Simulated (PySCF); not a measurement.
Calculation: PBE-D3(BJ)/def2-TZVP // r2SCAN-D4/def2-TZVP in PySCF.

```python
import json, numpy as np
from pyscf import gto, dft
from fastk import lowrank_exchange
atoms = """
C     -0.984977     0.031272     0.031729
Si     0.884108    -0.028037    -0.028479
H     -1.328827     0.665805     0.851558
H     -1.392628     0.432234    -0.898880
H     -1.402274    -0.967135     0.180162
H      1.433874    -0.574397     1.240345
H      1.446995     1.333192    -0.230678
H      1.346906    -0.892879    -1.145858
"""
def scf(charge, spin, dm0=None):
    mol = gto.M(atom=atoms, basis='def2-tzvp', ecp={}, charge=charge, spin=spin, verbose=4, max_memory=15120)
    mf = dft.KS(mol, xc='pbe').density_fit(auxbasis="def2-universal-jkfit")
    mf.disp = 'd3bj'
    mf.grids.level = 3
    mf.conv_tol = 1e-8
    mf.max_cycle = 60
    mf.kernel(dm0)
    if not mf.converged:
        mf = mf.newton().run(mf.mo_coeff, mf.mo_occ).undo_soscf()
    return mf
mf = scf(0, 0)
lowrank_exchange(mf)  # same exchange matrices as the stock routine, built faster for response steps
e, occ = np.ravel(mf.mo_energy), np.ravel(mf.mo_occ)
ev = 27.211386245988
occupied, empty = np.sort(e[occ > 0]) * ev, np.sort(e[occ == 0]) * ev
print("highest occupied levels (eV):", np.round(occupied[-6:], 3))
print("lowest empty levels (eV):", np.round(empty[:6], 3))
res = dict(converged=bool(mf.converged), energy=mf.e_tot, dispersion=float(mf.get_dispersion()) if mf.do_disp() else 0.0, nlc=bool(mf.do_nlc()), nao=mf.mol.nao, cycles=mf.cycles,
           occupied=occupied[-8:].tolist(), empty=empty[:8].tolist(), dipole=mf.dip_moment().tolist(), s2=float(mf.spin_square()[0]),
           mulliken=mf.mulliken_pop(verbose=3)[1].tolist(), meta_lowdin=mf.mulliken_meta(verbose=3)[1].tolist())
mf.grids = dft.gen_grid.Grids(mf.mol).set(level=1).build()  # coarser grid for the response steps
res["stable_to_uks"] = bool(mf.stability(internal=False, external=True, return_status=True)[3])
for singlet, n in ((True, 6), (False, 3)):
    td = mf.TDA(); td.singlet = singlet; td.nstates = n; td.conv_tol = 1e-4; td.kernel(); td.analyze(verbose=3)
    res["singlets" if singlet else "triplets"] = dict(e=(td.e * ev).tolist(), converged=np.ravel(td.converged).tolist(), f=td.oscillator_strength().tolist() if singlet else None)
json.dump(res, open("result.json", "w"))
```

Output (fastk is a local helper that only speeds up exchange builds; the second block of atomic charges is the meta-Löwdin one):

```
nuclear repulsion = 62.8524794527634
number of shells = 48
number of NR pGTOs = 157
number of NR cGTOs = 104
basis = def2-tzvp
ecp = {}

******** <class 'pyscf.df.df_jk.DFRKS'> ********
method = DFRKS
initial guess = minao
damping factor = 0
level_shift factor = 0
DIIS = <class 'pyscf.scf.diis.CDIIS'>
diis_start_cycle = 1
diis_space = 8
diis_damp = 0
SCF conv_tol = 1e-08
SCF conv_tol_grad = None
SCF max_cycles = 60
direct_scf = False
XC library pyscf.dft.libxc version 7.1.2
    S. Lehtola, C. Steigemann, M. J. T. Oliveira, and M. A. L. Marques,  SoftwareX 7, 1–5 (2018)
XC functionals = pbe
    J. P. Perdew, K. Burke, and M. Ernzerhof,  Phys. Rev. Lett. 77, 3865 (1996)
    J. P. Perdew, K. Burke, and M. Ernzerhof,  Phys. Rev. Lett. 78, 1396 (1997)
    J. P. Perdew, K. Burke, and M. Ernzerhof,  Phys. Rev. Lett. 77, 3865 (1996)
    J. P. Perdew, K. Burke, and M. Ernzerhof,  Phys. Rev. Lett. 78, 1396 (1997)
radial grids:
    Treutler-Ahlrichs [JCP 102, 346 (1995); DOI:10.1063/1.469408] (M4) radial grids

becke partition: Becke, JCP 88, 2547 (1988); DOI:10.1063/1.454033
grids dens level: 3
symmetrized grids: False
small_rho_cutoff = 0
Initial guess from minao.
tot grids = 92152
Calc dispersion correction with DFTD3.
Parameters: xc=pbe, version=d3bj, atm=False
init E= -330.78032475302
  HOMO = -0.348253172747481  LUMO = -0.0371332883327788  gap/eV = 8.46600
cycle= 1 E= -330.961480535377  delta_E= -0.181  |g|= 0.441  |ddm|= 1.84
  HOMO = -0.212105183151746  LUMO = 0.0203910978824915  gap/eV = 6.32655
cycle= 2 E= -330.88703951628  delta_E= 0.0744  |g|= 0.667  |ddm|= 0.757
  HOMO = -0.285922071878856  LUMO = -0.00156189971480103  gap/eV = 7.73783
cycle= 3 E= -331.010260433016  delta_E= -0.123  |g|= 0.0524  |ddm|= 0.505
  HOMO = -0.290533936446367  LUMO = -0.00335706476464281  gap/eV = 7.81448
cycle= 4 E= -331.011171640088  delta_E= -0.000911  |g|= 0.008  |ddm|= 0.0515
  HOMO = -0.291028168254334  LUMO = -0.00312159956096991  gap/eV = 7.83434
cycle= 5 E= -331.011194948934  delta_E= -2.33e-05  |g|= 0.00128  |ddm|= 0.00807
  HOMO = -0.290773022449372  LUMO = -0.0030276010043977  gap/eV = 7.82995
cycle= 6 E= -331.011195493694  delta_E= -5.45e-07  |g|= 0.000374  |ddm|= 0.00146
  HOMO = -0.290807987560732  LUMO = -0.00305414961650285  gap/eV = 7.83018
cycle= 7 E= -331.011195537663  delta_E= -4.4e-08  |g|= 0.000119  |ddm|= 0.00048
  HOMO = -0.290798531416838  LUMO = -0.00304649980784077  gap/eV = 7.83013
cycle= 8 E= -331.011195541519  delta_E= -3.86e-09  |g|= 1.56e-05  |ddm|= 0.000122
  HOMO = -0.290802908995353  LUMO = -0.00304864253430281  gap/eV = 7.83019
Extra cycle  E= -331.011195541539  delta_E= -1.98e-11  |g|= 1.26e-05  |ddm|= 2.64e-05
converged SCF energy = -331.011195541539
highest occupied levels (eV): [-12.702 -10.067 -10.067  -7.997  -7.997  -7.913]
lowest empty levels (eV): [-0.083  0.833  0.833  1.243  1.868  2.029]
Calc dispersion correction with DFTD3.
Parameters: xc=pbe, version=d3bj, atm=False
Dipole moment(X, Y, Z, Debye): -0.85509,  0.02711,  0.02753
 ** Mulliken atomic charges  **
charge of    0C =     -0.46761
charge of    1Si =      0.14859
charge of    2H =      0.13728
charge of    3H =      0.13727
charge of    4H =      0.13729
charge of    5H =     -0.03094
charge of    6H =     -0.03094
charge of    7H =     -0.03094
 ** Mulliken atomic charges  **
charge of    0C =     -0.59292
charge of    1Si =      0.44267
charge of    2H =      0.13618
charge of    3H =      0.13618
charge of    4H =      0.13618
charge of    5H =     -0.08610
charge of    6H =     -0.08610
charge of    7H =     -0.08610
tot grids = 26424
rhf_real2complex: lowest eigs of H = [0.34580626 0.35944609 0.36252484]
<class 'pyscf.df.df_jk.DFRKS'> wavefunction is stable in the real -> complex stability analysis
rhf_external: lowest eigs of H = [0.2545856  0.26377335 0.26379653]
<class 'pyscf.df.df_jk.DFRKS'> wavefunction is stable in the RHF/RKS -> UHF/UKS stability analysis

******** <class 'pyscf.tdscf.rks.TDA'> for <class 'pyscf.df.df_jk.DFRKS'> ********
nstates = 6 singlet
deg_eia_thresh = 1.000e-03
wfnsym = None
conv_tol = 0.0001
eigh lindep = 1e-12
eigh level_shift = 0
eigh max_cycle = 100

Excitation energies (eV)
[8.02910073 8.0291805  8.19822475 8.84989558 8.84994878 8.91199068]

** Singlet excitation energies and oscillator strengths **
Excited State   1:      8.02910 eV    154.42 nm  f=0.0020
Excited State   2:      8.02918 eV    154.42 nm  f=0.0020
Excited State   3:      8.19822 eV    151.23 nm  f=0.1633
Excited State   4:      8.84990 eV    140.10 nm  f=0.0005
Excited State   5:      8.84995 eV    140.10 nm  f=0.0005
Excited State   6:      8.91199 eV    139.12 nm  f=0.0000

******** <class 'pyscf.tdscf.rks.TDA'> for <class 'pyscf.df.df_jk.DFRKS'> ********
nstates = 3 triplet
deg_eia_thresh = 1.000e-03
wfnsym = None
conv_tol = 0.0001
eigh lindep = 1e-12
eigh level_shift = 0
eigh max_cycle = 100

Excitation energies (eV)
[7.49015409 7.64158303 7.64160464]

** Triplet excitation energies and oscillator strengths **
Excited State   1:      7.49015 eV    165.53 nm  f=0.0000
Excited State   2:      7.64158 eV    162.25 nm  f=0.0000
Excited State   3:      7.64160 eV    162.25 nm  f=0.0000
```

Cost: very roughly 40 core-seconds.
